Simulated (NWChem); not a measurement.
**PBE/def2-SVP run of C2H5N (N-methylmethanimine)**

We compute energy and one-electron properties of C2H5N (N-methylmethanimine). 

The calculation is run with NWChem 7.3.0.

2 further runs of the same task are left out: 1 that didn't finish, 1 set aside as unsound or not needed.

**The experiment to reproduce.**

NIST CCCBDB quotes, for the gas: dipole moment 1.53 D.

The runs below are set against these values where they give the same quantity.

### 1 The system as given

C2H5N has 8 atoms, charge 0, and is taken as a singlet. As SMILES, `C=NC`. Geometry: relaxed at PBE0-D4/def2-TZVP.

Bond lengths: C1–N2 1.257 Å, N2–C3 1.439 Å, C1–H4 1.100 Å, C1–H5 1.090 Å, C3–H6 1.100 Å, C3–H7 1.093 Å, C3–H8 1.093 Å. Angles: C1–N2–C3 117.9°, N2–C1–H4 123.2°, N2–C1–H5 119.4°, N2–C3–H6 113.7°, N2–C3–H7 109.0°, N2–C3–H8 109.1°, H4–C1–H5 117.3°, H6–C3–H7 109.1°, H6–C3–H8 109.1°, H7–C3–H8 106.7°.

### 2 Energy and one-electron properties at PBE/def2-SVP

Contents of geom.nw:

```
start geom
memory 2200 mb

geometry units angstrom noautosym nocenter noautoz
 C     -0.710300     0.748600    -0.789300
 N      0.446000     0.313400    -0.558400
 C      0.623700    -0.564000     0.568100
 H     -1.585200     0.492200    -0.173900
 H     -0.872600     1.413800    -1.636900
 H     -0.302900    -0.759200     1.127700
 H      1.036200    -1.514100     0.218000
 H      1.365100    -0.130600     1.244700
end

basis spherical bse
 * library def2-SVP
end

dft
 xc xpbe96 cpbe96
 grid xcoarse
 convergence energy 1e-08
 iterations 100
 mulliken
 noprint "final vectors analysis"
end

property
 dipole
 quadrupole
 mulliken
end

task dft property
```

Run with:

```sh
$ nwchem geom.nw > geom.out
```

What it wrote:

```text
[...]
          Wavefunction type:  closed shell.
          No. of atoms     :     8
          No. of electrons :    24
[...]
          Charge           :     0
          Spin multiplicity:     1
[...]
          AO basis - number of functions:    67
[...]
              XC Information
              --------------
          PerdewBurkeErnzerhof Exchange Functional  1.000
            Perdew 1991 LDA Correlation Functional  1.000 local
           PerdewBurkeErnz. Correlation Functional  1.000 non-local
[...]
 d= 0,ls=0.0,diis     1   -133.6196616861 -2.06D+02  1.59D-02  3.35D-01     1.4
[...]
 d= 0,ls=0.0,diis    11   -133.6604997090 -2.49D-09  2.35D-07  4.63D-10    11.7
         Total DFT energy =     -133.660499708955
      One electron energy =     -322.770320471657
           Coulomb energy =      135.984872186370
    Exchange-Corr. energy =      -19.388310977361
 Nuclear repulsion energy =       72.513259553693
[...]
      Total Density - Mulliken Population Analysis
     ---------------------------------------------
    Atom       Charge   Shell Charges
 -----------   ------   -------------------------------------------------------
    1 C    6     6.01   1.98  0.92  0.23  2.06  0.77  0.04
    2 N    7     7.19   1.99  1.05  0.56  2.36  1.22  0.03
    3 C    6     5.94   1.98  0.92  0.08  2.13  0.79  0.04
    4 H    1     0.99   0.74  0.22  0.02
    5 H    1     0.96   0.75  0.19  0.02
    6 H    1     1.00   0.75  0.23  0.02
    7 H    1     0.96   0.74  0.20  0.02
    8 H    1     0.96   0.74  0.20  0.02
[...]
   Dipole moment        1.2808874825 Debye(s)
             DMX       -0.9225504785 DMXEFC        0.0000000000
             DMY       -0.3867903477 DMYEFC        0.0000000000
             DMZ        0.7999791150 DMZEFC        0.0000000000
   -EFC- dipole         0.0000000000 DEBYE(S)
   Total dipole         1.2808874825 DEBYE(S)
[...]
```

It took 12 s on 1 thread of Intel Xeon Platinum 8259CL at 2.50GHz (Skylake/Cascade Lake), shared host; peak memory 0.11 GiB.

Atomic charges (e):

| atom | Mulliken | Löwdin |
| --- | --- | --- |
| C1 | -0.009 | +0.010 |
| N2 | -0.190 | -0.070 |
| C3 | +0.063 | -0.010 |
| H4 | +0.010 | -0.010 |
| H5 | +0.043 | +0.020 |
| H6 | -0.000 | +0.000 |
| H7 | +0.042 | +0.030 |
| H8 | +0.042 | +0.030 |

### 3 Summary of results

Level: PBE/def2-SVP.

| quantity | value |
| --- | --- |
| total energy | -133.66050 Eh |
| dipole moment | 1.28 D |

What this shows: Experiment gives 1.53 D for the dipole moment (NIST CCCBDB), so the computed value is 0.25 D (16 %) too low.
